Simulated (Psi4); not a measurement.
# M06-2X/cc-pVDZ run of C3H6 (SMILES C=CC)

What is the vertical singlet–triplet gap of C3H6 at M06-2X/cc-pVDZ? 

The calculation is run with Psi4 1.11.

1 further run of the same task is left out (set aside as unsound or not needed).

**The experiment to reproduce.**

NIST CCCBDB quotes, for the gas: dipole moment 0.36 D.

How close the calculation comes is told below.

**1. The structure to begin with**

C3H6: 9 atoms, total charge 0, spin state singlet. As SMILES, `C=CC`. The shape is that of a PBE0-D4/def2-TZVP optimisation.

Bond lengths: C1–C2 1.325 Å, C2–C3 1.490 Å, C1–H4 1.086 Å, C1–H5 1.084 Å, C2–H6 1.088 Å, C3–H7 1.095 Å, C3–H8 1.095 Å, C3–H9 1.092 Å. Some angles: C1–C2–C3 125.1°, C1–C2–H6 118.7°, C3–C2–H6 116.2°, C2–C1–H4 121.4°, C2–C1–H5 121.6°, C2–C3–H7 111.0°, C2–C3–H8 111.0°, C2–C3–H9 111.5°, H4–C1–H5 117.0°, H7–C3–H8 106.6°.

**2. Energy and gradient at M06-2X/cc-pVDZ**

The input, c3h6.json:

```json
{
  "schema_name": "qcschema_input",
  "schema_version": 1,
  "molecule": {
    "schema_name": "qcschema_molecule",
    "schema_version": 2,
    "symbols": ["C", "C", "C", "H", "H", "H", "H", "H", "H"],
    "geometry": [-2.13425669, 1.04709725, -1.0964191, 0.29782084, 0.50323407, -0.84546347, 1.40765699, -1.02725512, 1.24041623, -3.52396128, 0.38304749, 0.25964837, -2.82608542, 2.1728071, -2.66111233, 1.61949529, 1.21225931, -2.25312046, 2.38407848, -2.69342665, 0.49945461, 2.81644782, 0.06311685, 2.29185984, -0.041385, -1.66125824, 2.56492527],
    "molecular_charge": 0,
    "molecular_multiplicity": 1,
    "fix_symmetry": "c1"
  },
  "driver": "gradient",
  "model": {
    "method": "m06-2x",
    "basis": "cc-pVDZ"
  },
  "keywords": {
    "puream": true,
    "e_convergence": 1e-09,
    "d_convergence": 1e-08,
    "scf_type": "pk",
    "dft_radial_points": 99,
    "dft_spherical_points": 590,
    "scf_properties": ["MAYER_INDICES", "QUADRUPOLE", "WIBERG_LOWDIN_INDICES"]
  }
}
```

The run is started by

```
psi4 --qcschema c3h6.json -n 1 --memory 1600MB
```

stdout, shortened:

```text
[...]
  Running in c1 symmetry.
[...]
  Nuclear repulsion =   70.998120808223661
[...]
  Multiplicity = 1
[...]
  Nalpha       = 12
  Nbeta        = 12
[...]
    Number of basis functions: 72
[...]
   @RKS iter   1:  -117.64839206002050   -3.75274e-01   8.08312e-03 ADIIS/DIIS
[...]
   @RKS iter  11:  -117.84336031476828   -1.49214e-12   3.74365e-09 DIIS
[...]
    Orbital Energies [Eh]
    ---------------------
    Doubly Occupied:
       1A    -10.547699     2A    -10.541370     3A    -10.534859
       4A     -0.883789     5A     -0.772420     6A     -0.627984
       7A     -0.533322     8A     -0.482003     9A     -0.475178
      10A     -0.428178    11A     -0.400014    12A     -0.310604
[...]
  @RKS Final Energy:  -117.84336031476828
   => Energetics <=
    Nuclear Repulsion Energy =             70.9981208082236606
    One-Electron Energy =                -297.3045143930307859
    Two-Electron Energy =                 117.3572884433150989
    DFT Exchange-Correlation Energy =      -8.8942551732762478
    Empirical Dispersion Energy =           0.0000000000000000
    VV10 Nonlocal Energy =                  0.0000000000000000
    Total Energy =                       -117.8433603147682760
[...]
 Multipole Moments:
 ------------------------------------------------------------------------------------
     Multipole            Electronic (a.u.)      Nuclear  (a.u.)        Total (a.u.)
 ------------------------------------------------------------------------------------
 L = 1.  Multiply by 2.5417464519 to convert [e a0] to [Debye]
 Dipole X            :         -0.4140463            0.5462822            0.1322359
 Dipole Y            :          0.6099187           -0.6666795           -0.0567608
 Dipole Z            :         -0.8384311            0.8939091            0.0554780
 Magnitude           :                                                    0.1542269
 L = 2.  Multiply by 1.3450342976 to convert [e a0^2] to [Debye ang]
 Quadrupole XX       :        -90.2077046           76.2181194          -13.9895852
 Quadrupole XY       :         32.4767381          -32.6690590           -0.1923209
[...]
  -Total Gradient:
     Atom            X                  Y                   Z
    ------   -----------------  -----------------  -----------------
       1        0.003492379208    -0.000825401309     0.000419047398
       2       -0.002965624568     0.000494696349    -0.000053682363
       3       -0.000700874918     0.000569486339    -0.000800041890
       4        0.003296483099     0.002014175482    -0.003869889762
       5        0.001459653116    -0.002985861267     0.004227272457
       6       -0.003218632649    -0.001807539335     0.003578505694
       7       -0.002018589775     0.003606816514     0.001745788957
       8       -0.002943774485    -0.002477062543    -0.002210834205
       9        0.003595628911     0.001406503928    -0.003029108651
[...]
```

It took 53 s on 1 thread of Intel Xeon Platinum 8259CL at 2.50GHz (Skylake/Cascade Lake), shared host; peak memory 1.1 GiB.

**3. The triplet: a single-point energy at UM06-2X/cc-pVDZ**

The input, c3h6.dat:

```
memory 1.6 GB

molecule {
  0 3
  C
  C 1 r2
  C 2 r3 1 a3
  H 1 r4 2 a4 3 d4
  H 1 r5 4 a5 2 d5
  H 2 r6 1 a6 5 d6
  H 3 r7 2 a7 6 d7
  H 3 r8 7 a8 2 d8
  H 3 r9 7 a9 8 d9

  r2 = 1.325456
  r3 = 1.489709
  a3 = 125.10552
  r4 = 1.08593
  a4 = 121.40526
  d4 = 0.01461
  r5 = 1.08373
  a5 = 116.99948
  d5 = -179.99505
  r6 = 1.08849
  a6 = 118.71729
  d6 = 0.01561
  r7 = 1.094585
  a7 = 111.01457
  d7 = -59.19719
  r8 = 1.09466
  a8 = 106.56977
  d8 = -120.99905
  r9 = 1.091697
  a9 = 108.30056
  d9 = -116.32554
  units angstrom
  symmetry c1
  no_reorient
  no_com
}

set globals {
  reference uks
  puream true
  e_convergence 1e-09
  d_convergence 1e-08
  scf_type pk
  dft_radial_points 99
  dft_spherical_points 590
  maxiter 100
}

energy_value, wavefunction = energy('m06-2x/cc-pVDZ', return_wfn=True)
oeprop(wavefunction, 'LOWDIN_CHARGES', 'MULLIKEN_CHARGES', 'QUADRUPOLE')
```

The run is started by

```
psi4 c3h6.dat c3h6.out -n 1
```

c3h6.out, shortened:

```text
[...]
  Running in c1 symmetry.
[...]
  Nuclear repulsion =   70.998131704016544
[...]
  Multiplicity = 3
[...]
  Nalpha       = 13
  Nbeta        = 11
[...]
    Number of basis functions: 72
[...]
   @UKS iter   1:  -117.46543666587571   -1.92318e-01   7.98184e-03 ADIIS/DIIS
[...]
   @UKS iter  12:  -117.67079790958249   -4.17799e-12   5.71869e-09 DIIS
[...]
   @S^2 Observed:                2.008616226E+00
[...]
  @UKS Final Energy:  -117.67079790958249
   => Energetics <=
    Nuclear Repulsion Energy =             70.9981317040165436
    One-Electron Energy =                -297.0438722463078420
    Two-Electron Energy =                 117.2734500289355282
    DFT Exchange-Correlation Energy =      -8.8985073962267176
    Empirical Dispersion Energy =           0.0000000000000000
    VV10 Nonlocal Energy =                  0.0000000000000000
    Total Energy =                       -117.6707979095824896
[...]
 Multipole Moments:
 ------------------------------------------------------------------------------------
     Multipole            Electronic (a.u.)      Nuclear  (a.u.)        Total (a.u.)
 ------------------------------------------------------------------------------------
 L = 1.  Multiply by 2.5417464519 to convert [e a0] to [Debye]
 Dipole X            :          0.0002076           -0.0002276           -0.0000201
 Dipole Y            :          0.9364852           -0.9783208           -0.0418355
 Dipole Z            :         -0.6662056            0.7647536            0.0985480
 Magnitude           :                                                    0.1070604
 L = 2.  Multiply by 1.3450342976 to convert [e a0^2] to [Debye ang]
 Quadrupole XX       :        -21.3458429            5.4990968          -15.8467461
 Quadrupole XY       :         -0.0006987            0.0007776            0.0000788
[...]
```

It took 69 s on 1 thread of Intel Xeon Platinum 8259CL at 2.50GHz (Skylake/Cascade Lake), shared host; peak memory 1.1 GiB.

**4. What came out**

Level: M06-2X/cc-pVDZ.

| quantity | value |
| --- | --- |
| singlet: total energy | -117.84336 Eh |
| singlet: dipole moment | 0.39 D |
| singlet: HOMO energy | -8.45 eV |
| singlet: LUMO energy | 1.75 eV |
| singlet: HOMO–LUMO gap | 10.20 eV |
| singlet: largest force on an atom | 0.281 eV/Å |
| triplet: total energy | -117.67080 Eh |
| triplet: dipole moment | 0.27 D |
| triplet: HOMO energy (highest over α and β) | -3.73 eV |
| triplet: LUMO energy (lowest over α and β) | -2.59 eV |
| triplet: ⟨S²⟩ | 2.009 |
| vertical energy of the triplet above the singlet | 4.696 eV |

**Reading.** At this shape the triplet lies 4.70 eV (453 kJ/mol) above the singlet. The largest force (singlet) is 0.28 eV/Å: the shape isn't a stationary point for this species at this level. At M06-2X/cc-pVDZ: The measured dipole moment is 0.36 D (NIST CCCBDB); the computed value is 0.03 D (9 %) too high.
